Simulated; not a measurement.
**Bi$_{2}$Te$_{3}$: computed property card**

Bi$_{2}$Te$_{3}$:
Space group R-3m, hexagonal axes (No. 166); a = b = 4.401 Å, c = 31.598 Å, α = β = 90.00°, γ = 120.00°

```tsv
atom	site	symmetry	x	y	z
Bi	6c	3m	0.0000	0.0000	0.3980
Te	3a	-3m	0.0000	0.0000	0.0000
Te	6c	3m	0.0000	0.0000	0.2146
```
(The calculation used a cell of 5 atoms; values per cell refer to that cell.)

Space group R-3m (No. 166); conventional cell a = b = 4.4007 Å, c = 31.5982 Å, α = β = 90.00°, γ = 120.00°.

Method: r²SCAN+D4 (plane waves, PAW). The cell and atoms are relaxed at this level. Other levels are named where they apply.

### Cell and energy

```yaml
volume_per_atom: 35.33 Å³
density: 7.53 g/cm³
Formation energy from the elements (no fitted shifts): -0.27 eV/atom
```

### Electronic structure

```yaml
band_gap: 0.74 eV (direct)
valence_band_maximum: at Γ
conduction_band_minimum: at Γ
electron_effective_mass: 0.092, 0.092, 0.50 mₑ (principal values)
hole_effective_mass: 0.15, 0.15, 0.48 mₑ (principal values)
```

### Mechanics

```yaml
Bulk modulus (Birch–Murnaghan fit): 23.5 GPa
Pressure derivative B′: 12.4
```

### Charges

```yaml
bader_charges: Bi +0.78, Te -0.68 to -0.44 e
```

Measured values beside these (the calculation is for a static lattice, so differences also hold thermal and zero-point effects unless the basis says static lattice):

| quantity | measured | r²SCAN+D4 | basis and source |
|---|---|---|---|
| a (Å) | 4.386 | 4.401 | temperature not stated; as given in Xin Luo, Michael B. Sullivan, Su Ying Quek, Physical Review B (2012), arXiv:1308.1523 |
| c (Å) | 30.497 | 31.598 | temperature not stated; as given in Xin Luo, Michael B. Sullivan, Su Ying Quek, Physical Review B (2012), arXiv:1308.1523 |
| B₀ (GPa) | 37.0 | 23.5 | temperature not stated; sources disagree; as given in Cormac Toher, Corey Oses, Jose J. Plata et al., Physical Review Materials (2017), arXiv:1611.05714 |
| ΔH_f (eV/atom) | -0.16 | -0.27 | room temperature; 298 K; as given in Amanda Wang, Ryan Kingsbury, Matthew McDermott et al., Scientific Reports (2021), doi:10.1038/s41598-021-94550-5 |

Symmetry was held in the r²SCAN+D4 relaxation. The references are the lowest solids computed at this level, not always the standard phases. Spin–orbit coupling is left out wherever it is not named.

Potentials: the later of the program's two PAW sets.
